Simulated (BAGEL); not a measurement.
# C5H5N (pyridine) at B3LYP/6-31G(d) (density fitting with cc-pvqz-jkfit, spherical functions)

What is the energy change on altering one bond length of C5H5N (pyridine) at B3LYP/6-31G* (density fitting with cc-pvqz-jkfit, spherical functions)? 

The calculation is run with BAGEL 1.2.2.

1 further run of the same task is left out (set aside as unsound or not needed).

**What was measured.**

NIST CCCBDB quotes, for the gas: dipole moment 2.19 D.

How close the calculation comes is told below.

## 1. The structure to begin with

The species is C5H5N (11 atoms), meant as a singlet with charge 0. SMILES: `c1ccncc1`. Geometry: relaxed at PBE0-D4/def2-TZVP.

Bond lengths: C1–C2 1.385 Å, C2–C3 1.387 Å, C3–N4 1.328 Å, N4–C5 1.328 Å, C1–C6 1.385 Å, C5–C6 1.387 Å, C1–H7 1.084 Å, C2–H8 1.083 Å, C3–H9 1.087 Å, C5–H10 1.087 Å, C6–H11 1.083 Å. Some angles: C1–C2–C3 118.4°, C2–C1–C6 118.5°, C2–C3–N4 123.7°, C3–N4–C5 117.3°, N4–C5–C6 123.7°, C1–C6–C5 118.4°, C1–C2–H8 121.3°, C3–C2–H8 120.3°, C2–C1–H7 120.7°, C6–C1–H7 120.7°.

## 2. A single-point energy at B3LYP/6-31G(d) (density fitting with cc-pvqz-jkfit, spherical functions)

The input, dft.json:

```json
{ "bagel": [

{
  "title": "molecule",
  "basis": "6-31gs.json",
  "df_basis": "cc-pvqz-jkfit",
  "angstrom": true,
  "geometry": [
    { "atom": "C", "xyz": [   -0.667720,   -0.765770,   -0.614490 ] },
    { "atom": "C", "xyz": [   -0.421430,   -0.964970,    0.733820 ] },
    { "atom": "C", "xyz": [    0.365230,   -0.040170,    1.405070 ] },
    { "atom": "N", "xyz": [    0.898380,    1.030300,    0.826760 ] },
    { "atom": "C", "xyz": [    0.654450,    1.209600,   -0.466670 ] },
    { "atom": "C", "xyz": [   -0.117950,    0.346400,   -1.230180 ] },
    { "atom": "H", "xyz": [   -1.277400,   -1.465020,   -1.175580 ] },
    { "atom": "H", "xyz": [   -0.829020,   -1.819610,    1.260330 ] },
    { "atom": "H", "xyz": [    0.577170,   -0.167840,    2.463300 ] },
    { "atom": "H", "xyz": [    1.099920,    2.091180,   -0.919930 ] },
    { "atom": "H", "xyz": [   -0.281610,    0.545900,   -2.282410 ] }
  ]
},
{
  "title": "ks",
  "xc_func": "b3lyp",
  "charge": 0
},
{
  "title": "print",
  "file": "orbitals.molden",
  "orbitals": true
}

]}
```

The basis set 6-31G* is read from a file made from the Basis Set Exchange's data (not shown).

Command:

```bash
$ BAGEL_NUM_THREADS=1 BAGEL dft.json > dft.out
```

The program printed:

```text
* using 1 threads per process

  ===============================================================
  ===============================================================

  *** Geometry ***

  { "atom" : "C", "xyz" : [     -1.261808,     -1.447096,     -1.161218 ] },
  { "atom" : "C", "xyz" : [     -0.796387,     -1.823529,      1.386719 ] },
  { "atom" : "C", "xyz" : [      0.690185,     -0.075910,      2.655197 ] },
  { "atom" : "N", "xyz" : [      1.697692,      1.946985,      1.562350 ] },
  { "atom" : "C", "xyz" : [      1.236731,      2.285813,     -0.881878 ] },
  { "atom" : "C", "xyz" : [     -0.222893,      0.654601,     -2.324703 ] },
  { "atom" : "H", "xyz" : [     -2.413936,     -2.768487,     -2.221524 ] },
  { "atom" : "H", "xyz" : [     -1.566621,     -3.438565,      2.381679 ] },
  { "atom" : "H", "xyz" : [      1.090693,     -0.317172,      4.654962 ] },
  { "atom" : "H", "xyz" : [      2.078548,      3.951757,     -1.738416 ] },
  { "atom" : "H", "xyz" : [     -0.532166,      1.031601,     -4.313130 ] },

  Number of auxiliary basis functions:      891

  Since a DF basis is specified, we compute 2- and 3-index integrals:
    o Being stored without compression. Storage requirement is 0.063 GB

  Number of basis functions:       94
  Number of electrons      :       42

    * METHOD: MOLECULE                             0.93

  *** Kohn-Sham DFT ***

    * Removing 23410 points whose weight is below 1.00e-10
    * Grid points: 140556

  === Nuclear Repulsion ===
   207.1817992313

       - DIIS with orbital gradients will be used.

  === KS iteration (b3lyp / 6-31gs.json) ===
      0       -208.14571079          0.16315309           0.60
      1       -201.49442534          0.14212233           0.59
      2       -168.90331246          0.20129957           0.59
      3       -240.10095122          0.10769651           0.59
      4       -240.65706412          0.10888768           0.59
      5       -243.12583663          0.08290720           0.59
      6       -245.56839249          0.06560409           0.59
      7       -233.29255613          0.12275226           0.59
      8       -248.00209525          0.02076864           0.60
      9       -248.06089805          0.02013996           0.59
     10       -248.27537099          0.00263299           0.59
     11       -248.27817066          0.00131594           0.59
     12       -248.27905059          0.00023578           0.58
     13       -248.27907893          0.00009873           0.59
     14       -248.27908469          0.00002054           0.59
     15       -248.27908488          0.00001225           0.59
     16       -248.27908495          0.00000543           0.59
     17       -248.27908497          0.00000163           0.59
     18       -248.27908497          0.00000049           0.58
     19       -248.27908497          0.00000011           0.59
     20       -248.27908497          0.00000004           0.59
     21       -248.27908497          0.00000003           0.59
     22       -248.27908497          0.00000001           0.58
    * SCF iteration converged.

    * Permanent dipole moment:
           (    0.479539,     0.549968,     0.441319) a.u.

    * METHOD: KS                                  14.40

    * METHOD: PRINT                                0.02

  ===============================================================
```

Run time: 16 s. Hardware: 1 thread of Arm Neoverse V2, shared host; peak memory 0.62 GiB.

## 3. The distorted shape at the same level

The input, job.json:

```json
{ "bagel" : [

{
  "title" : "molecule",
  "basis" : "6-31gs.json",
  "df_basis" : "cc-pvqz-jkfit",
  "angstrom" : true,
  "geometry" : [
    { "atom" : "C", "xyz" : [      -0.463924,      -0.338448,      -0.877746 ] },
    { "atom" : "C", "xyz" : [      -0.217634,      -0.537648,       0.470564 ] },
    { "atom" : "C", "xyz" : [       0.569026,       0.387152,       1.141814 ] },
    { "atom" : "N", "xyz" : [       1.102176,       1.457622,       0.563504 ] },
    { "atom" : "C", "xyz" : [       0.858246,       1.636922,      -0.729926 ] },
    { "atom" : "C", "xyz" : [       0.085846,       0.773722,      -1.493436 ] },
    { "atom" : "H", "xyz" : [      -1.073604,      -1.037698,      -1.438836 ] },
    { "atom" : "H", "xyz" : [      -0.829020,      -1.819610,       1.260330 ] },
    { "atom" : "H", "xyz" : [       0.780966,       0.259482,       2.200044 ] },
    { "atom" : "H", "xyz" : [       1.303716,       2.518502,      -1.183186 ] },
    { "atom" : "H", "xyz" : [      -0.077814,       0.973222,      -2.545666 ] }
  ]
},

{
  "title" : "ks",
  "xc_func" : "b3lyp"
},

{
  "title" : "print",
  "file" : "orbitals.molden",
  "orbitals" : true
}

]}
```

The basis set 6-31G* is read from a file made from the Basis Set Exchange's data (not shown).

Command:

```bash
$ BAGEL_NUM_THREADS=1 BAGEL job.json > job.out
```

The program printed:

```text
* using 1 threads per process

  ===============================================================
  ===============================================================

  *** Geometry ***

  { "atom" : "C", "xyz" : [     -0.876689,     -0.639574,     -1.658700 ] },
  { "atom" : "C", "xyz" : [     -0.411269,     -1.016007,      0.889237 ] },
  { "atom" : "C", "xyz" : [      1.075303,      0.731611,      2.157716 ] },
  { "atom" : "N", "xyz" : [      2.082811,      2.754506,      1.064868 ] },
  { "atom" : "C", "xyz" : [      1.621850,      3.093334,     -1.379360 ] },
  { "atom" : "C", "xyz" : [      0.162225,      1.462123,     -2.822185 ] },
  { "atom" : "H", "xyz" : [     -2.028818,     -1.960965,     -2.719006 ] },
  { "atom" : "H", "xyz" : [     -1.566621,     -3.438565,      2.381679 ] },
  { "atom" : "H", "xyz" : [      1.475812,      0.490350,      4.157481 ] },
  { "atom" : "H", "xyz" : [      2.463666,      4.759279,     -2.235897 ] },
  { "atom" : "H", "xyz" : [     -0.147047,      1.839123,     -4.810612 ] },

  Number of auxiliary basis functions:      891

  Since a DF basis is specified, we compute 2- and 3-index integrals:
    o Being stored without compression. Storage requirement is 0.063 GB

  Number of basis functions:       94
  Number of electrons      :       42

    * METHOD: MOLECULE                             0.94

  *** Kohn-Sham DFT ***

    * Removing 22816 points whose weight is below 1.00e-10
    * Grid points: 141150

  === Nuclear Repulsion ===
   205.2328340455

       - DIIS with orbital gradients will be used.

  === KS iteration (b3lyp / 6-31gs.json) ===
      0       -208.11228411          0.16171742           0.60
      1       -201.20530653          0.14078129           0.59
      2       -170.12021411          0.20223521           0.59
      3       -238.46870999          0.10900797           0.59
      4       -237.81228352          0.12699050           0.59
      5       -241.94039870          0.09689481           0.58
      6       -242.69927089          0.08874027           0.58
      7       -216.39247331          0.17508174           0.58
      8       -247.55294506          0.03377109           0.58
      9       -247.19902786          0.04222185           0.59
     10       -248.19906395          0.00248362           0.59
     11       -248.19894926          0.00234654           0.60
     12       -248.20191485          0.00064771           0.58
     13       -248.20213843          0.00022570           0.60
     14       -248.20216845          0.00002961           0.58
     15       -248.20216839          0.00003139           0.59
     16       -248.20216895          0.00000447           0.59
     17       -248.20216895          0.00000411           0.60
     18       -248.20216896          0.00000119           0.59
     19       -248.20216896          0.00000044           0.59
     20       -248.20216896          0.00000016           0.59
     21       -248.20216896          0.00000006           0.59
     22       -248.20216896          0.00000002           0.59
     23       -248.20216896          0.00000002           0.59
     24       -248.20216896          0.00000000           0.59
    * SCF iteration converged.

    * Permanent dipole moment:
           (    0.388456,     0.355193,     0.567825) a.u.

    * METHOD: KS                                  15.54

    * METHOD: PRINT                                0.02

  ===============================================================
```

It took 17 s on 1 thread of Arm Neoverse V2, shared host; peak memory 0.62 GiB.

## 4. Outcome

Level: B3LYP/6-31G* (density fitting with cc-pvqz-jkfit, spherical functions).

```
                                                         quantity          value
                                        first shape: total energy  -248.27908 Eh
                                       first shape: dipole moment         2.17 D
                                         first shape: HOMO energy       -6.83 eV
                                         first shape: LUMO energy       -0.54 eV
                                       first shape: HOMO–LUMO gap        6.28 eV
                                    distorted shape: total energy  -248.20217 Eh
                                   distorted shape: dipole moment         1.97 D
                                     distorted shape: HOMO energy       -6.99 eV
                                     distorted shape: LUMO energy       -0.69 eV
                                   distorted shape: HOMO–LUMO gap        6.31 eV
energy change with the C2–H8 bond stretched from 1.083 to 1.625 Å       2.093 eV
```

With the C2–H8 bond stretched from 1.083 to 1.625 Å the energy rises by 2.09 eV (48 kcal/mol). The first shape isn't relaxed at this level, so the change isn't measured from a minimum. Experiment gives 2.19 D for the dipole moment (NIST CCCBDB), so the computed value is 0.02 D (1.0 %) too low.
